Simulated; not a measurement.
# AlBH₅N: one molecule under many settings

How do the results and run time of AlBH₅N respond when the settings are drawn wide?

The runs use an electronic-structure code, Gaussian basis; the settings change from run to run.

### 1 The relaxed structure

An earlier PBE0-D4 in a triple-zeta def2 set relaxation fixed the geometry.

SMILES `B[NH][AlH2]`, 8 atoms, charge 0, spin multiplicity 1.

Atoms are counted from 1 here; the program's logs count them from 0.

Bond lengths: B1–N2 1.404 Å, B1–H4 1.200 Å, B1–H5 1.201 Å, N2–Al3 1.803 Å, N2–H6 1.011 Å, Al3–H7 1.577 Å, Al3–H8 1.583 Å. Angles: N2–B1–H4 120.8°, N2–B1–H5 118.6°, H4–B1–H5 120.6°, B1–N2–Al3 124.4°, B1–N2–H6 115.8°, Al3–N2–H6 119.7°, N2–Al3–H7 118.3°, N2–Al3–H8 117.1°, H7–Al3–H8 124.6°.

### 2 revPBE0/def2-mTZVP

This run has atoms shaken by 0.03 Å, D3(BJ) dispersion, the search for lower states set to off.

in.yaml reads:

```yaml
crystal:
  periodic: [false, false, false]
  atoms:
    - {symbol: B, position_ang: [-0.715490, 0.913084, -0.715649]}
    - {symbol: N, position_ang: [-0.469852, 0.128636, 0.420384]}
    - {symbol: Al, position_ang: [0.955257, -0.959237, 0.478508]}
    - {symbol: H, position_ang: [-1.753465, 1.621634, -0.681403]}
    - {symbol: H, position_ang: [0.022722, 1.031706, -1.626593]}
    - {symbol: H, position_ang: [-1.118435, 0.119512, 1.112892]}
    - {symbol: H, position_ang: [1.972864, -0.996100, -0.764706]}
    - {symbol: H, position_ang: [1.151745, -1.858045, 1.818496]}
basis:
  gaussian: {orbitals: def2-mTZVP}
hamiltonian: {xc: {name: revPBE0}, dispersion: d3bj}
scf: {lower_state_search: off}
```

Launch:

```bash
$ dft run in.yaml --threads 2 --pin off --events-out ev --progress --plain --max-ram 4352MiB
```

The program printed:

```text
Functional definition: revPBE0
  name "revPBE0"
  cite "Zhang & Yang, Phys. Rev. Lett. 80, 890 (1998) doi:10.1103/PhysRevLett.80.890"
  cite "Adamo & Barone, J. Chem. Phys. 110, 6158 (1999) doi:10.1063/1.478522"
  cite "Perdew, Burke & Ernzerhof, Phys. Rev. Lett. 77, 3865 (1996) doi:10.1103/PhysRevLett.77.3865"
  parameter a = 0.25
  parameter kappa = 1.245
  parameter beta = 0.06672455060314922
  exchange = (1 - a)*pbe_x(kappa = kappa, mu = beta*pi^2/3) + a*exact_x
  correlation = pbe_c(beta = beta)
these checks for a lower state are left out or cut short: stability, starts, cluster_reference, orbital_swaps, neighbouring_geometries, increment
783 factors; their error is unknown
mean field evaluation 1: about -8837.0399 eV, gradient 5.9e1 eV
mean field evaluation 2: about -8824.0428 eV, gradient 9.0e1 eV
mean field evaluation 4: about -8843.8647 eV, gradient 2.5e0 eV
mean field evaluation 8: about -8843.9226 eV, gradient 2.6e-2 eV
mean field -8843.92256747 eV, -325.0081597286 hartree, gradient 6.5e-6 eV, S^2 0.000000; 0 other end points of the search recorded, 0 dependent functions left out
reference -8843.92261157 eV, -325.0081613491 hartree; 15, 15 occupied and 60, 60 virtual orbitals, 783 factors
Total energy: -8844.18431969 eV, -325.0177789452 hartree
Checks for a lower state left out: stability, starts, cluster_reference, orbital_swaps, neighbouring_geometries, increment
```

Run time: 0.45 s. Hardware: 2 threads of Arm Neoverse V2, shared host.

### 3 wB97X-V/def2-SVPD

Options: high accuracy.

in.yaml reads:

```yaml
crystal:
  periodic: [false, false, false]
  atoms:
    - {symbol: B, position_ang: [-0.740057, 0.961216, -0.693339]}
    - {symbol: N, position_ang: [-0.448598, 0.104424, 0.379443]}
    - {symbol: Al, position_ang: [0.977815, -0.996049, 0.447095]}
    - {symbol: H, position_ang: [-1.710020, 1.667497, -0.670796]}
    - {symbol: H, position_ang: [0.002591, 0.973525, -1.637240]}
    - {symbol: H, position_ang: [-1.101213, 0.127210, 1.151897]}
    - {symbol: H, position_ang: [1.974407, -1.002514, -0.774843]}
    - {symbol: H, position_ang: [1.137277, -1.892508, 1.742083]}
basis:
  gaussian: {orbitals: def2-SVPD}
hamiltonian: {xc: {name: wB97X-V}}
accuracy: high
output: {forces: true}
```

Launched as before.

The program printed:

```text
Functional definition: wB97X-V
  name "wB97X-V"
  cite "Mardirossian & Head-Gordon, Phys. Chem. Chem. Phys. 16, 9904 (2014) doi:10.1039/C3CP54374A"
  cite "Becke, J. Chem. Phys. 107, 8554 (1997) doi:10.1063/1.475007"
  cite "Vydrov & Van Voorhis, J. Chem. Phys. 133, 244103 (2010) doi:10.1063/1.3521275"
  parameter omega = 0.3/bohr
  parameter cx = 0.167
  parameter cx1 = 0.603
  parameter cx2 = 1.194
  parameter css0 = 0.556
  parameter css1 = -0.257
  parameter cos0 = 1.219
  parameter cos1 = -1.850
  parameter b = 6.0
  parameter c = 0.01
  exchange = spin_sum(e_x_unif_sr(omega)*poly(b97_u_x, 1 - cx, cx1, cx2)) + cx*exact_x_sr(omega) + exact_x_lr(omega)
  correlation = spin_sum(e_c_pw_same_spin*poly(b97_u_same, css0, css1))
      + integral(e_c_pw_opposite_spin*poly(b97_u_opposite, cos0, cos1)) + vv10(b, c)
2158 factors; integrals over basis functions are off by at most 3.5e-9 eV
501 factors; integrals over basis functions are off by at most 1.7e-9 eV
mean field evaluation 1: about -8836.8295 eV, gradient 4.2e1 eV
mean field evaluation 2: about -8836.7997 eV, gradient 4.3e1 eV
mean field evaluation 4: about -8840.5635 eV, gradient 7.7e-1 eV
mean field evaluation 8: about -8840.5665 eV, gradient 4.4e-3 eV
mean field evaluation 16: about -8840.5665 eV, gradient 4.4e-7 eV
mean field -8840.56647176 eV, -324.8848254860 hartree, gradient 4.8e-8 eV, S^2 0.000000; 0 other end points of the search recorded, 0 dependent functions left out
the calculation of the forces begins
reference -8840.56647152 eV, -324.8848254773 hartree; 15, 15 occupied and 89, 89 virtual orbitals, 2158 factors
Total energy: -8840.56647152 eV, -324.8848254773 hartree
Atom 0 at    -0.740057     0.961216    -0.693339 Å, force    -0.052501     0.094229    -0.092133 eV/Å
Atom 1 at    -0.448598     0.104424     0.379443 Å, force    -0.030008    -0.042727     0.108306 eV/Å
Atom 2 at     0.977815    -0.996049     0.447095 Å, force     0.287015    -0.231252     0.029851 eV/Å
Atom 3 at    -1.710020     1.667497    -0.670796 Å, force    -0.208302     0.153581     0.001703 eV/Å
Atom 4 at     0.002591     0.973525    -1.637240 Å, force     0.159867     0.014977    -0.223124 eV/Å
Atom 5 at    -1.101213     0.127210     1.151897 Å, force    -0.172475     0.020333     0.180128 eV/Å
Atom 6 at     1.974407    -1.002514    -0.774843 Å, force     0.010056    -0.003769    -0.006741 eV/Å
Atom 7 at     1.137277    -1.892508     1.742083 Å, force     0.006347    -0.005372     0.002011 eV/Å
Dipole moment:    -0.021831    -0.133381     0.250449 e Å
```

It took 25 s on 2 threads of Arm Neoverse V2, shared host; peak memory 0.51 GiB.

Largest force 0.370 eV/Å, dipole 1.37 D.

### 4 PBE/ANO-RCC-VTZP

Options: D4 dispersion.

in.yaml: that of step 3 with these lines changed.

```diff
@@ -12,5 +12,4 @@
 basis:
-  gaussian: {orbitals: def2-SVPD}
-hamiltonian: {xc: {name: wB97X-V}}
-accuracy: high
+  gaussian: {orbitals: ANO-RCC-VTZP}
+hamiltonian: {xc: {name: PBE}, dispersion: d4}
 output: {forces: true}
```

Launched as before.

The program printed:

```text
Functional definition: PBE
  name "PBE"
  cite "Perdew, Burke & Ernzerhof, Phys. Rev. Lett. 77, 3865 (1996) doi:10.1103/PhysRevLett.77.3865"
  parent pbe
  parameter kappa = 0.804
  parameter beta = 0.06672455060314922
  exchange = pbe_x(kappa = kappa, mu = beta*pi^2/3)
  correlation = pbe_c(beta = beta)
1163 factors; their error is unknown
mean field evaluation 1: about -8842.8529 eV, gradient 7.0e1 eV
mean field evaluation 2: about -8796.1795 eV, gradient 1.4e2 eV
mean field evaluation 4: about -8852.9822 eV, gradient 4.2e0 eV
mean field evaluation 8: about -8853.0461 eV, gradient 1.2e-1 eV
mean field evaluation 16: about -8853.0300 eV, gradient 6.0e-5 eV
mean field -8853.02997623 eV, -325.3428508272 hartree, gradient 6.0e-5 eV, S^2 0.000000; 0 other end points of the search recorded, 0 dependent functions left out
the calculation of the forces begins
reference -8853.03003791 eV, -325.3428530939 hartree; 15, 15 occupied and 149, 149 virtual orbitals, 1163 factors
Total energy: -8853.14605362 eV, -325.3471165924 hartree
Relativity: scalar
Atom 0 at    -0.740057     0.961216    -0.693339 Å, force    -0.047222     0.152657    -0.196825 eV/Å
Atom 1 at    -0.448598     0.104424     0.379443 Å, force    -0.017010     0.024858    -0.020367 eV/Å
Atom 2 at     0.977815    -0.996049     0.447095 Å, force     0.239190    -0.182630     0.007888 eV/Å
Atom 3 at    -1.710020     1.667497    -0.670796 Å, force    -0.089932     0.062452     0.007100 eV/Å
Atom 4 at     0.002591     0.973525    -1.637240 Å, force     0.073317    -0.005872    -0.080592 eV/Å
Atom 5 at    -1.101213     0.127210     1.151897 Å, force    -0.220625    -0.001547     0.276504 eV/Å
Atom 6 at     1.974407    -1.002514    -0.774843 Å, force     0.058272     0.007774    -0.085540 eV/Å
Atom 7 at     1.137277    -1.892508     1.742083 Å, force     0.004012    -0.057692     0.091830 eV/Å
Dipole moment:    -0.020508    -0.141010     0.261616 e Å
```

It took 3.8 s on 2 threads of Arm Neoverse V2, shared host.

Largest force 0.354 eV/Å, dipole 1.43 D.

### 5 wB97/ANO-RCC-VTZP

This run has atoms shaken by 0.03 Å, a grid of angular degree 23.

in.yaml reads:

```yaml
crystal:
  periodic: [false, false, false]
  atoms:
    - {symbol: B, position_ang: [-0.726434, 0.914475, -0.661050]}
    - {symbol: N, position_ang: [-0.431470, 0.137408, 0.393922]}
    - {symbol: Al, position_ang: [0.929624, -1.000714, 0.475294]}
    - {symbol: H, position_ang: [-1.748958, 1.657071, -0.636535]}
    - {symbol: H, position_ang: [-0.065877, 0.956121, -1.687557]}
    - {symbol: H, position_ang: [-1.096963, 0.136105, 1.065316]}
    - {symbol: H, position_ang: [1.913383, -1.047055, -0.781511]}
    - {symbol: H, position_ang: [1.121607, -1.876244, 1.712440]}
basis:
  gaussian: {orbitals: ANO-RCC-VTZP, final_grid: {core_spheres: 8, valence_spheres: 7, degree: 23}}
hamiltonian: {xc: {name: wB97}}
output: {forces: true}
```

The command is unchanged.

The program printed:

```text
Functional definition: wB97
  name "wB97"
  cite "Chai & Head-Gordon, J. Chem. Phys. 128, 084106 (2008) doi:10.1063/1.2834918"
  cite "Becke, J. Chem. Phys. 107, 8554 (1997) doi:10.1063/1.475007"
  parameter omega = 0.4/bohr
  parameter cx1 = 1.13116
  parameter cx2 = -2.74915
  parameter cx3 = 12.0900
  parameter cx4 = -5.71642
  parameter css1 = -2.55352
  parameter css2 = 11.8926
  parameter css3 = -26.9452
  parameter css4 = 17.0927
  parameter cos1 = 3.99051
  parameter cos2 = -17.0066
  parameter cos3 = 1.07292
  parameter cos4 = 8.88211
  # The coefficients of nought are those of the uniform gas.
  exchange = spin_sum(e_x_unif_sr(omega)*poly(b97_u_x, 1, cx1, cx2, cx3, cx4)) + exact_x_lr(omega)
  correlation = spin_sum(e_c_pw_same_spin*poly(b97_u_same, 1, css1, css2, css3, css4))
      + integral(e_c_pw_opposite_spin*poly(b97_u_opposite, 1, cos1, cos2, cos3, cos4))
1163 factors; their error is unknown
437 factors; integrals over basis functions are off by at most 4.3e-5 eV
mean field evaluation 1: about -8854.6063 eV, gradient 4.9e1 eV
mean field evaluation 2: about -8855.1327 eV, gradient 4.6e1 eV
mean field evaluation 4: about -8859.2051 eV, gradient 7.3e-1 eV
mean field evaluation 8: about -8859.1903 eV, gradient 1.7e-1 eV
mean field -8859.19038222 eV, -325.5692415718 hartree, gradient 7.7e-5 eV, S^2 0.000000; 0 other end points of the search recorded, 0 dependent functions left out
the calculation of the forces begins
reference -8859.19036733 eV, -325.5692410245 hartree; 15, 15 occupied and 149, 149 virtual orbitals, 1163 factors
Total energy: -8859.19036733 eV, -325.5692410245 hartree
Relativity: scalar
Atom 0 at    -0.726434     0.914475    -0.661050 Å, force    -1.616403     2.740633    -2.859605 eV/Å
Atom 1 at    -0.431470     0.137408     0.393922 Å, force     2.447569    -1.539790    -0.381195 eV/Å
Atom 2 at     0.929624    -1.000714     0.475294 Å, force     0.864595    -0.095657    -0.914841 eV/Å
Atom 3 at    -1.748958     1.657071    -0.636535 Å, force     0.863300    -0.704831     0.007412 eV/Å
Atom 4 at    -0.065877     0.956121    -1.687557 Å, force     0.015380    -0.135979     0.475325 eV/Å
Atom 5 at    -1.096963     0.136105     1.065316 Å, force    -2.382388     0.106811     2.783400 eV/Å
Atom 6 at     1.913383    -1.047055    -0.781511 Å, force    -0.201665     0.018055     0.268676 eV/Å
Atom 7 at     1.121607    -1.876244     1.712440 Å, force     0.009612    -0.389243     0.620828 eV/Å
Dipole moment:    -0.017020    -0.194480     0.311257 e Å
```

It took 6 s on 2 threads of Arm Neoverse V2, shared host; peak memory 0.34 GiB.

Largest force 4.278 eV/Å, dipole 1.76 D.

### 6 SPW92/aug-cc-pVDZ

Options: atoms shaken by 0.03 Å, high accuracy.

in.yaml reads:

```yaml
crystal:
  periodic: [false, false, false]
  atoms:
    - {symbol: B, position_ang: [-0.819015, 0.986617, -0.679904]}
    - {symbol: N, position_ang: [-0.393765, 0.065789, 0.395858]}
    - {symbol: Al, position_ang: [1.023238, -0.945314, 0.442098]}
    - {symbol: H, position_ang: [-1.710272, 1.646315, -0.656862]}
    - {symbol: H, position_ang: [-0.011152, 0.903313, -1.610244]}
    - {symbol: H, position_ang: [-1.140101, 0.174458, 1.148808]}
    - {symbol: H, position_ang: [1.996032, -1.003518, -0.812249]}
    - {symbol: H, position_ang: [1.103319, -1.875671, 1.734595]}
basis:
  gaussian: {orbitals: aug-cc-pVDZ}
hamiltonian: {xc: {name: SPW92}}
accuracy: high
```

Launched as before.

The program printed:

```text
Functional definition: SPW92
  name "SPW92"
  cite "Dirac, Proc. Camb. Phil. Soc. 26, 376 (1930) doi:10.1017/S0305004100016108"
  cite "Slater, Phys. Rev. 81, 385 (1951) doi:10.1103/PhysRev.81.385"
  cite "Perdew & Wang, Phys. Rev. B 45, 13244 (1992) doi:10.1103/PhysRevB.45.13244"
  exchange = slater_x
  correlation = pw_c
2376 factors; integrals over basis functions are off by at most 3.3e-9 eV
mean field evaluation 1: about -8783.0190 eV, gradient 7.4e1 eV
mean field evaluation 2: about -8728.4800 eV, gradient 1.4e2 eV
mean field evaluation 4: about -8795.1212 eV, gradient 5.2e0 eV
mean field evaluation 8: about -8795.2322 eV, gradient 1.4e-1 eV
mean field evaluation 16: about -8795.2323 eV, gradient 2.2e-6 eV
mean field -8795.23228435 eV, -323.2188248274 hartree, gradient 2.5e-8 eV, S^2 0.000000; 0 other end points of the search recorded, 0 dependent functions left out
reference -8795.23229961 eV, -323.2188253881 hartree; 15, 15 occupied and 103, 103 virtual orbitals, 2376 factors
Total energy: -8795.23229961 eV, -323.2188253881 hartree
```

Run time: 3.1 s. Hardware: 2 threads of Arm Neoverse V2, shared host; peak memory 0.35 GiB.

### 7 revPBE0/def2-TZVPD

Set apart from the defaults: D3(BJ) dispersion, high accuracy.

in.yaml reads:

```yaml
crystal:
  periodic: [false, false, false]
  atoms:
    - {symbol: B, position_ang: [-0.740057, 0.961216, -0.693339]}
    - {symbol: N, position_ang: [-0.448598, 0.104424, 0.379443]}
    - {symbol: Al, position_ang: [0.977815, -0.996049, 0.447095]}
    - {symbol: H, position_ang: [-1.710020, 1.667497, -0.670796]}
    - {symbol: H, position_ang: [0.002591, 0.973525, -1.637240]}
    - {symbol: H, position_ang: [-1.101213, 0.127210, 1.151897]}
    - {symbol: H, position_ang: [1.974407, -1.002514, -0.774843]}
    - {symbol: H, position_ang: [1.137277, -1.892508, 1.742083]}
basis:
  gaussian: {orbitals: def2-TZVPD}
hamiltonian: {xc: {name: revPBE0}, dispersion: d3bj}
accuracy: high
output: {forces: true}
```

The command is unchanged.

The program printed:

```text
Functional definition: revPBE0
  name "revPBE0"
  cite "Zhang & Yang, Phys. Rev. Lett. 80, 890 (1998) doi:10.1103/PhysRevLett.80.890"
  cite "Adamo & Barone, J. Chem. Phys. 110, 6158 (1999) doi:10.1063/1.478522"
  cite "Perdew, Burke & Ernzerhof, Phys. Rev. Lett. 77, 3865 (1996) doi:10.1103/PhysRevLett.77.3865"
  parameter a = 0.25
  parameter kappa = 1.245
  parameter beta = 0.06672455060314922
  exchange = (1 - a)*pbe_x(kappa = kappa, mu = beta*pi^2/3) + a*exact_x
  correlation = pbe_c(beta = beta)
2764 factors; integrals over basis functions are off by at most 3.2e-9 eV
mean field evaluation 1: about -8837.8465 eV, gradient 5.8e1 eV
mean field evaluation 2: about -8825.2860 eV, gradient 8.8e1 eV
mean field evaluation 4: about -8844.5167 eV, gradient 2.7e0 eV
mean field evaluation 8: about -8844.5364 eV, gradient 5.4e-2 eV
mean field evaluation 16: about -8844.5364 eV, gradient 3.0e-6 eV
mean field -8844.53638988 eV, -325.0307172861 hartree, gradient 4.4e-8 eV, S^2 0.000000; 0 other end points of the search recorded, 0 dependent functions left out
the calculation of the forces begins
reference -8844.53639445 eV, -325.0307174540 hartree; 15, 15 occupied and 147, 147 virtual orbitals, 2764 factors
Total energy: -8844.79768959 eV, -325.0403198734 hartree
Atom 0 at    -0.740057     0.961216    -0.693339 Å, force    -0.037302     0.087460    -0.099986 eV/Å
Atom 1 at    -0.448598     0.104424     0.379443 Å, force    -0.032347    -0.036959     0.101608 eV/Å
Atom 2 at     0.977815    -0.996049     0.447095 Å, force     0.053448    -0.043126     0.005405 eV/Å
Atom 3 at    -1.710020     1.667497    -0.670796 Å, force    -0.017162     0.014252    -0.002525 eV/Å
Atom 4 at     0.002591     0.973525    -1.637240 Å, force     0.011147     0.001240    -0.015248 eV/Å
Atom 5 at    -1.101213     0.127210     1.151897 Å, force    -0.000390    -0.002426     0.004359 eV/Å
Atom 6 at     1.974407    -1.002514    -0.774843 Å, force     0.017186    -0.003007    -0.016743 eV/Å
Atom 7 at     1.137277    -1.892508     1.742083 Å, force     0.005421    -0.017434     0.023130 eV/Å
Dipole moment:    -0.019806    -0.135936     0.252221 e Å
```

Run time: 10 s. Hardware: 2 threads of Arm Neoverse V2, shared host; peak memory 0.65 GiB.

Largest force 0.138 eV/Å, dipole 1.38 D.

### 8 rPW86-PBE/def2-SVP

Set apart from the defaults: multiplicity 3, D3(BJ) with three-body dispersion, the search for lower states set to light.

in.yaml: that of step 7 with these lines changed.

```diff
@@ -12,5 +12,6 @@
 basis:
-  gaussian: {orbitals: def2-TZVPD}
-hamiltonian: {xc: {name: revPBE0}, dispersion: d3bj}
-accuracy: high
+  gaussian: {orbitals: def2-SVP}
+magnetization: {spin_polarized: true, initial_magnetization: 2}
+hamiltonian: {xc: {name: rPW86-PBE}, dispersion: d3bjatm}
+scf: {lower_state_search: light}
 output: {forces: true}
```

Launched as before.

The program printed:

```text
Functional definition: rPW86-PBE
  name "rPW86-PBE"
  cite "Murray, Lee & Langreth, J. Chem. Theory Comput. 5, 2754 (2009) doi:10.1021/ct900365q"
  cite "Perdew, Burke & Ernzerhof, Phys. Rev. Lett. 77, 3865 (1996) doi:10.1103/PhysRevLett.77.3865"
  parent pbe
  exchange = rpw86_x
  correlation = pbe_c
809 factors; their error is unknown
mean field evaluation 1: about -8830.1189 eV, gradient 5.4e1 eV
mean field evaluation 2: about -8582.4576 eV, gradient 1.6e2 eV
mean field evaluation 4: about -8841.3018 eV, gradient 2.9e1 eV
mean field evaluation 8: about -8849.4436 eV, gradient 2.7e0 eV
mean field evaluation 16: about -8849.5467 eV, gradient 8.7e-3 eV
mean field evaluation 32: about -8849.5126 eV, gradient 6.9e-4 eV
mean field evaluation 64: about -8849.5121 eV, gradient 1.1e-2 eV
mean field evaluation 96: about -8849.5121 eV, gradient 2.0e-2 eV
mean field -8849.51258082 eV, -325.2135889302 hartree, gradient 1.1e-6 eV, S^2 2.004393; 8 other end points of the search recorded, 0 dependent functions left out
the calculation of the forces begins
reference -8849.51268937 eV, -325.2135929191 hartree; 16, 14 occupied and 55, 57 virtual orbitals, 809 factors
Total energy: -8849.63231498 eV, -325.2179890795 hartree
Atom 0 at    -0.740057     0.961216    -0.693339 Å, force     0.750249    -1.378619     1.167728 eV/Å
Atom 1 at    -0.448598     0.104424     0.379443 Å, force    -1.227635     1.309853    -0.350635 eV/Å
Atom 2 at     0.977815    -0.996049     0.447095 Å, force     0.510938    -0.033045    -0.405750 eV/Å
Atom 3 at    -1.710020     1.667497    -0.670796 Å, force    -0.515594     0.682865    -0.141100 eV/Å
Atom 4 at     0.002591     0.973525    -1.637240 Å, force     0.225622     0.188620    -0.923702 eV/Å
Atom 5 at    -1.101213     0.127210     1.151897 Å, force    -0.420115    -0.154825     0.466462 eV/Å
Atom 6 at     1.974407    -1.002514    -0.774843 Å, force     0.544751    -0.130685    -0.348553 eV/Å
Atom 7 at     1.137277    -1.892508     1.742083 Å, force     0.131785    -0.484163     0.535550 eV/Å
Dipole moment:    -0.209295     0.019379     0.230967 e Å
```

Run time: 15 s. Hardware: 2 threads of Arm Neoverse V2, shared host.

Largest force 1.956 eV/Å, dipole 1.50 D, ⟨S²⟩ 2.004.

[end of part 1 of 2]
